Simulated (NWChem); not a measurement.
# PBE0/def2-SVP run of CH3N (methanimine)

Aim: a structure relaxation of CH3N (methanimine). 

The calculation is run with NWChem 7.3.0.

2 further runs of the same task are left out: 1 that didn't finish, 1 set aside as unsound or not needed.

**Measured values to compare with.**

NIST CCCBDB quotes, for the gas: dipole moment 2 D.

How close the calculation comes is told below.

## Step 1: Starting point

CH3N: 5 atoms, total charge 0, spin state singlet. As SMILES, `C=N`. The coordinates come from a PBE0-D4/def2-TZVP relaxation. The run starts from this shape.

Bond lengths: C1–N2 1.261 Å, C1–H3 1.096 Å, C1–H4 1.092 Å, N2–H5 1.021 Å. Angles: C1–N2–H5 111.0°, N2–C1–H3 124.9°, N2–C1–H4 118.8°, H3–C1–H4 116.3°.

## Step 2: A geometry optimisation at PBE0/def2-SVP

The input, ch3n.nw:

```
start ch3n
title "CH3N"
memory total 2200 mb

geometry units angstrom
  C     -0.037200    -0.386500     0.038000
  N      0.623200     0.654300    -0.225900
  H     -1.090200    -0.400600     0.342700
  H      0.457500    -1.356900    -0.036200
  H      0.046700     1.489800    -0.118600
end

basis spherical bse
  * library def2-SVP
end

dft
  xc pbe0
  grid medium
  convergence energy 1e-08
  maxiter 100
  mulliken
  noprint "final vectors analysis"
end

driver
  tight
  maxiter 40
end

task dft optimize
task dft frequencies
```

Launch:

```console
$ nwchem ch3n.nw > ch3n.out
```

Output:

```text
[...]
 Group name             Cs
[...]
          Wavefunction type:  closed shell.
          No. of atoms     :     5
          No. of electrons :    16
[...]
          Charge           :     0
          Spin multiplicity:     1
[...]
          AO basis - number of functions:    43
[...]
              XC Information
              --------------
                         PBE0 Method XC Functional
                     Hartree-Fock (Exact) Exchange  0.250
          PerdewBurkeErnzerhof Exchange Functional  0.750
            Perdew 1991 LDA Correlation Functional  1.000 local
           PerdewBurkeErnz. Correlation Functional  1.000 non-local
[...]
 d= 0,ls=0.0,diis     1    -94.4014516633 -1.27D+02  1.87D-02  2.96D-01     0.2
[...]
         Total DFT energy =      -94.440688186754
[...]
  wavefunction    = closed shell
[...]
@    0     -94.44068819  0.0D+00  0.00723  0.00398  0.00000  0.00000      1.8
[...]
         Total DFT energy =      -94.440883909607
[...]
@    1     -94.44088643 -2.0D-04  0.00254  0.00088  0.00801  0.01461      3.1
[...]
@    3     -94.44089767 -1.1D-06  0.00006  0.00004  0.00084  0.00160      5.2
[...]
         Total DFT energy =    -94.440897760997
[...]
@    4     -94.44089776 -9.0D-08  0.00003  0.00001  0.00034  0.00068      5.8
[...]
         Total DFT energy =      -94.440897763062
[...]
         Total DFT energy =    -94.440897763062
[...]
                         DFT ENERGY GRADIENTS
    atom               coordinates                        gradient
                 x          y          z           x          y          z
   1 C       0.019775  -1.093963   0.000000   -0.000001  -0.000002   0.000000
   2 N       0.215777   1.286946   0.000000   -0.000002   0.000004   0.000000
   3 H      -1.780257  -2.159617   0.000000    0.000001   0.000000   0.000000
   4 H       1.749602  -2.255236   0.000000   -0.000001  -0.000000   0.000000
   5 H      -1.541753   2.106533   0.000000    0.000002  -0.000002   0.000000
[...]
@    5     -94.44089776 -2.1D-09  0.00000  0.00000  0.00002  0.00005      6.3
[...]
      Optimization converged
[...]
@    5     -94.44089776 -2.1D-09  0.00000  0.00000  0.00002  0.00005      6.3
[...]
 d= 0,ls=0.0,diis     2    -94.4408974766  2.82D-10  6.94D-07  3.40D-09     6.7
         Total DFT energy =      -94.440897476575
      One electron energy =     -191.877873469034
           Coulomb energy =       77.811297196502
    Exchange-Corr. energy =      -13.269067130015
 Nuclear repulsion energy =       32.894745925971
[...]
 Zero-Point correction to Energy  =   25.167 kcal/mol  (  0.040105 au)
 Thermal correction to Energy     =   26.998 kcal/mol  (  0.043024 au)
 Thermal correction to Enthalpy   =   27.590 kcal/mol  (  0.043968 au)
 Total Entropy                    =   54.237 cal/mol-K
   - Translational                =   36.015 cal/mol-K (mol. weight =  29.0265)
   - Rotational                   =   18.005 cal/mol-K (symmetry #  =        1)
   - Vibrational                  =    0.217 cal/mol-K
 Cv (constant volume heat capacity) =    7.001 cal/mol-K
   - Translational                  =    2.979 cal/mol-K
   - Rotational                     =    2.979 cal/mol-K
   - Vibrational                    =    1.042 cal/mol-K
[...]
 Normal Eigenvalue ||           Projected Infra Red Intensities
  Mode   [cm**-1]  || [atomic units] [(debye/angs)**2] [(KM/mol)] [arbitrary]
 ------ ---------- || -------------- ----------------- ---------- -----------
    1       -0.000 ||    0.000013           0.000         0.012       0.006
    2       -0.000 ||    0.014515           0.335        14.150       7.043
    3       -0.000 ||    0.024996           0.577        24.367      12.128
    4       -0.000 ||    0.004012           0.093         3.911       1.947
    5        0.000 ||    0.000010           0.000         0.010       0.005
    6        0.000 ||    0.009524           0.220         9.284       4.621
    7     1067.022 ||    0.037380           0.862        36.440      18.137
    8     1098.777 ||    0.016110           0.372        15.705       7.817
    9     1174.563 ||    0.044777           1.033        43.651      21.727
   10     1358.151 ||    0.043548           1.005        42.453      21.130
   11     1486.163 ||    0.006147           0.142         5.992       2.983
   12     1766.399 ||    0.029421           0.679        28.681      14.275
   13     3035.275 ||    0.044225           1.020        43.113      21.459
   14     3143.681 ||    0.034229           0.790        33.368      16.608
[...]
```

Wall time 21 s (1 thread of Intel Xeon 6975P-C (Granite Rapids), shared host); peak memory 0.13 GiB.

The path in brief:

```csv
step,energy from the first frame kept (eV)
0,0.0000
1,-0.0054
2,-0.0057
3,-0.0057
4,-0.0057
5,-0.0057
```

After the run. Bond lengths: C1–N2 1.264 Å, C1–H3 1.107 Å, C1–H4 1.103 Å, N2–H5 1.026 Å. Angles: C1–N2–H5 110.3°, N2–C1–H3 125.3°, N2–C1–H4 119.2°, H3–C1–H4 115.5°.

## Step 3: Summary of results

At PBE0/def2-SVP:

| quantity | value |
| --- | --- |
| total energy at the end | -94.44090 Eh |
| dipole moment | 1.94 D |
| lowest harmonic wavenumber | 1067 cm⁻¹ |
| highest harmonic wavenumber | 3483 cm⁻¹ |
| zero-point energy | 105.3 kJ/mol |
| ideal-gas entropy at 298.15 K (symmetry number 1 as used) | 54.2 cal/(mol K) |

What this shows: At the final geometry: Bond lengths: C1–N2 1.264 Å, C1–H3 1.107 Å, C1–H4 1.103 Å, N2–H5 1.026 Å. Angles: C1–N2–H5 110.3°, N2–C1–H3 125.3°, N2–C1–H4 119.2°, H3–C1–H4 115.5°. All 9 modes are real, so the shape is a minimum at this level. The optimisation took 6 steps and changed the energy by -0.006 eV. Experiment gives 2.00 D for the dipole moment (NIST CCCBDB), so the computed value is 0.06 D (3 %) too low.
